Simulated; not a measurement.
In PBEsol (plane waves, PAW), HgTe in the zinc blende structure (F-43m) relaxes to a = 6.509 Å. Te has 4 nearest neighbours from 2.82 Å (tetrahedral); Hg has 4 nearest neighbours from 2.82 Å (tetrahedral). Against the elements it lies at -0.14 eV/atom, with no fitted shifts.

Electronic character: no gap, with almost no states at the Fermi level (zero-gap or semimetallic). Gap from PBEsol with spin–orbit coupling: none (metallic).

The bulk modulus is 42.1 GPa. The relaxed-ion elastic constants in GPa are C11 = 52.7, C12 = 36.8, C44 = 21.0. The elastic constants imply a Debye temperature near 138 K.

Measured, for comparison: a (Å) 6.460 [room temperature; as given in R. J. Cava, Huiwen Ji, M. K. Fuccillo et al., Journal of Materials Chemistry C (2013), arXiv:1302.1059] against 6.509; B₀ (GPa) 42.3 [temperature not stated; as given in Cormac Toher, Corey Oses, Jose J. Plata et al., Physical Review Materials (2017), arXiv:1611.05714] against 42.1; K_Hill (GPa) 42.3 [temperature not stated; as given in Cormac Toher, Corey Oses, Jose J. Plata et al., Physical Review Materials (2017), arXiv:1611.05714] against 42.1. The calculation is for a static lattice.

Symmetry was held in the PBEsol relaxation. As this level gives no gap, shear constants depend on the k-mesh and smearing (Fermi–Dirac, 0.1 eV here). The references are the lowest solids computed at this level, not always the standard phases. Scalar-relativistic: spin–orbit coupling is off unless named, which matters more the heavier the elements.

Potentials: the later of the program's two PAW sets.
